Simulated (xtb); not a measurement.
Job for xtb: GFN2-xTB on Si2H6 (SMILES [SiH3][SiH3]), a point of a bond scan (R = 1.875 Å).

```
$ xtb mol.xyz --gfn 2 --sp --chrg 0 --uhf 0
8

Si    -1.16818991     0.09529470    -0.01499423
Si     0.70091395    -0.05717682     0.00899654
H     -1.74824247    -0.84295055    -1.00657633
H     -1.56707583     1.47655437    -0.37970226
H     -1.72749062    -0.22223836     1.32155194
H      1.09979987    -1.43843649     0.37370457
H      1.28096651     0.88106843     1.00057864
H      1.26021466     0.26035624    -1.32754963
```

Program output:

```
[...]
           -------------------------------------------------
          |                Calculation Setup                |
           -------------------------------------------------



           -------------------------------------------------
          |                 G F N 2 - x T B                 |
           -------------------------------------------------

        Reference                      10.1021/acs.jctc.8b01176
      * Hamiltonian:
        H0-scaling (s, p, d)           1.850000    2.230000    2.230000
        zeta-weighting                 0.500000
      * Dispersion:
        s8                             2.700000
        a1                             0.520000
        a2                             5.000000
        s9                             5.000000
      * Repulsion:
        kExp                           1.500000    1.000000
        rExp                           1.000000
      * Coulomb:
        alpha                          2.000000
        third order                    shell-resolved
        anisotropic                    true
        a3                             3.000000
        a5                             4.000000
        cn-shift                       1.200000
        cn-exp                         4.000000
        max-rad                        5.000000


          ...................................................
          :                      SETUP                      :
          :.................................................:
          :  # basis functions                  26          :
          :  # atomic orbitals                  24          :
          :  # shells                           12          :
          :  # electrons                        14          :
          :  max. iterations                   250          :
          :  Hamiltonian                  GFN2-xTB          :
          :  restarted?                      false          :
          :  GBSA solvation                  false          :
          :  PC potential                    false          :
          :  electronic temp.          300.0000000     K    :
          :  accuracy                    1.0000000          :
          :  -> integral cutoff          0.2500000E+02      :
          :  -> integral neglect         0.1000000E-07      :
          :  -> SCF convergence          0.1000000E-05 Eh   :
          :  -> wf. convergence          0.1000000E-03 e    :
          :  Broyden damping             0.4000000          :
          :  net charge                          0          :
          :  unpaired electrons                  0          :
          ...................................................

 iter      E             dE          RMSdq      gap      omega  full diag
   1     -6.4367898 -0.643679E+01  0.668E+00    5.15       0.0  T
   2     -6.5638080 -0.127018E+00  0.351E+00    4.44       1.0  T
   3     -6.5640494 -0.241455E-03  0.210E+00    4.42       1.0  T
   4     -6.5641565 -0.107097E-03  0.542E-01    4.39       1.0  T
   5     -6.5640991  0.574024E-04  0.129E-01    4.39       1.0  T
   6     -6.5641851 -0.859392E-04  0.148E-02    4.38       2.4  T
   7     -6.5641851 -0.587475E-07  0.522E-03    4.38       6.8  T
   8     -6.5641852 -0.310796E-07  0.483E-04    4.38      73.2  T
   9     -6.5641852 -0.183709E-09  0.287E-05    4.38    1233.5  T

   *** convergence criteria satisfied after 9 iterations ***

         #    Occupation            Energy/Eh            Energy/eV
      -------------------------------------------------------------
         1        2.0000           -0.8025277             -21.8379
         2        2.0000           -0.6207315             -16.8910
         3        2.0000           -0.4463343             -12.1454
         4        2.0000           -0.4463343             -12.1454
         5        2.0000           -0.4295034             -11.6874
         6        2.0000           -0.4295034             -11.6874
         7        2.0000           -0.3825007             -10.4084 (HOMO)
         8                         -0.2216977              -6.0327 (LUMO)
         9                         -0.2216977              -6.0327
        10                         -0.1710123              -4.6535
        11                         -0.1710123              -4.6535
        12                         -0.1647678              -4.4836
       ...                                ...                  ...
        24                          3.4600917              94.1539
      -------------------------------------------------------------
                  HL-Gap            0.1608030 Eh            4.3757 eV
             Fermi-level           -0.3020992 Eh           -8.2205 eV

 SCC (total)                   0 d,  0 h,  0 min,  0.004 sec
 SCC setup                      ...        0 min,  0.000 sec (  2.125%)
 Dispersion                     ...        0 min,  0.000 sec (  0.755%)
 classical contributions        ...        0 min,  0.000 sec (  0.639%)
 integral evaluation            ...        0 min,  0.001 sec ( 16.248%)
 iterations                     ...        0 min,  0.002 sec ( 51.046%)
 molecular gradient             ...        0 min,  0.001 sec ( 25.710%)
 printout                       ...        0 min,  0.000 sec (  3.207%)

         :::::::::::::::::::::::::::::::::::::::::::::::::::::
         ::                     SUMMARY                     ::
         :::::::::::::::::::::::::::::::::::::::::::::::::::::
         :: total energy              -6.353363817255 Eh    ::
         :: gradient norm              0.825560007537 Eh/a0 ::
         :: HOMO-LUMO gap              4.375673236254 eV    ::
         ::.................................................::
         :: SCC energy                -6.564184051702 Eh    ::
         :: -> isotropic ES            0.018494851368 Eh    ::
         :: -> anisotropic ES          0.004546163141 Eh    ::
         :: -> anisotropic XC          0.003523654279 Eh    ::
         :: -> dispersion             -0.004461782301 Eh    ::
         :: repulsion energy           0.210820234447 Eh    ::
         :: add. restraining           0.000000000000 Eh    ::
         :: total charge               0.000000000000 e     ::
         :::::::::::::::::::::::::::::::::::::::::::::::::::::

           -------------------------------------------------
          |                Property Printout                |
           -------------------------------------------------

    * Orbital Energies and Occupations

         #    Occupation            Energy/Eh            Energy/eV
      -------------------------------------------------------------
         1        2.0000           -0.8025277             -21.8379
         2        2.0000           -0.6207315             -16.8910
         3        2.0000           -0.4463343             -12.1454
         4        2.0000           -0.4463343             -12.1454
         5        2.0000           -0.4295034             -11.6874
         6        2.0000           -0.4295034             -11.6874
         7        2.0000           -0.3825007             -10.4084 (HOMO)
         8                         -0.2216977              -6.0327 (LUMO)
         9                         -0.2216977              -6.0327
        10                         -0.1710123              -4.6535
        11                         -0.1710123              -4.6535
        12                         -0.1647678              -4.4836
        13                         -0.1586886              -4.3181
        14                         -0.0994934              -2.7074
        15                         -0.0994934              -2.7074
        16                          0.0927872               2.5249
        17                          0.0927872               2.5249
Note: The following floating-point exceptions are signalling: IEEE_UNDERFLOW_FLAG IEEE_DENORMAL
normal termination of xtb
        18                          0.2366548               6.4397
       ...                                ...                  ...
        24                          3.4600917              94.1539
      -------------------------------------------------------------
                  HL-Gap            0.1608030 Eh            4.3757 eV
             Fermi-level           -0.3020992 Eh           -8.2205 eV

     #   Z          covCN         q      C6AA      α(0)
     1  14 Si       3.717     0.350   100.857    19.229
     2  14 Si       3.717     0.350   100.857    19.229
     3   1 H        0.912    -0.117     6.189     3.891
     4   1 H        0.912    -0.117     6.189     3.891
     5   1 H        0.912    -0.117     6.189     3.891
     6   1 H        0.912    -0.117     6.189     3.891
     7   1 H        0.912    -0.117     6.189     3.891
     8   1 H        0.912    -0.117     6.189     3.891

 Mol. C6AA /au·bohr⁶  :       1213.684713
 Mol. C8AA /au·bohr⁸  :      48823.061966
 Mol. α(0) /au        :         61.805994


Wiberg/Mayer (AO) data.
largest (>0.10) Wiberg bond orders for each atom

 ---------------------------------------------------------------------------
     #   Z sym  total        # sym  WBO       # sym  WBO       # sym  WBO
 ---------------------------------------------------------------------------
     1  14 Si   3.724 --     2 Si   0.916     5 H    0.912     3 H    0.912
                             4 H    0.912
     2  14 Si   3.724 --     1 Si   0.916     8 H    0.912     7 H    0.912
                             6 H    0.912
     3   1 H    0.986 --     1 Si   0.912
     4   1 H    0.986 --     1 Si   0.912
     5   1 H    0.986 --     1 Si   0.912
     6   1 H    0.986 --     2 Si   0.912
     7   1 H    0.986 --     2 Si   0.912
     8   1 H    0.986 --     2 Si   0.912
 ---------------------------------------------------------------------------

Topologies differ in total number of bonds
Writing topology from bond orders to xtbtopo.mol

molecular dipole:
                 x           y           z       tot (Debye)
 q only:        0.000      -0.000       0.000
   full:       -0.000       0.000      -0.000       0.000
molecular quadrupole (traceless):
                xx          xy          yy          xz          yz          zz
 q only:       -0.648       0.080       0.321      -0.013       0.001       0.327
  q+dip:       -4.621       0.567       2.288      -0.089       0.007       2.333
   full:       -2.677       0.329       1.325      -0.052       0.004       1.352


           -------------------------------------------------
          | TOTAL ENERGY               -6.353363817255 Eh   |
          | GRADIENT NORM               0.825560007537 Eh/α |
          | HOMO-LUMO GAP               4.375673236254 eV   |
           -------------------------------------------------

------------------------------------------------------------------------
------------------------------------------------------------------------
 total:
 SCF:
```

The run finished.

Cost: roughly 0.05 core-seconds.
